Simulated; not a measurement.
For rock-salt KBr, HSE06 (PAW) gives:

- lattice parameter a = 6.666 Å
- bulk modulus B0 = 14.2 GPa
- cohesive energy = 2.92 eV/atom
- band gap at the measured cell = 5.60 eV

Q: What does Hartree–Fock (plane waves, PAW) give for the same quantities?

A: 
- lattice constant a: 6.895 Å (grows by 3.4 %)
- bulk modulus: 12.1 GPa (drops by 15 %)
- cohesive energy: 2.41 eV/atom (decreases by 0.51 eV/atom)
- band gap at the measured cell: 12.09 eV (goes up by 6.49 eV)

For comparison: lattice constant a 6.541 Å (measured, low temperature, zero-point motion not removed; as tabulated in Doll and Stoll (1998), arXiv:cond-mat/9801031); bulk modulus 17.9 GPa (measured, 0 K, extrapolated to 0 K; as tabulated in Doll and Stoll (1998), arXiv:cond-mat/9801031); band gap 7.4 eV (measured, temperature not stated, no zero-point or thermal correction, our sources range from 7.40 to 7.60; as tabulated in Aguado et al. (1998), arXiv:cond-mat/9809176).

Changes are worked out from the printed values.

Unless a cell is named, each level is at its own relaxed cell (HSE06 37.03, Hartree–Fock 40.97 Å³/atom).

Levels without +SOC have no spin–orbit coupling; where heavier elements are present it shifts gaps, mostly down, and can invert bands. Density-functional gaps are differences of (generalised) Kohn–Sham levels.

Caveats: Hartree–Fock's relaxed cell is over a tenth larger in volume than the measured cell used for the gaps (35.91 Å³/atom). The phase is the same rock salt; Hartree–Fock lacks electron correlation, dispersion included, which draws the ions together. The program's density-functional and Hartree–Fock values are scalar-relativistic unless marked +SOC, with PAW data made under PBE.
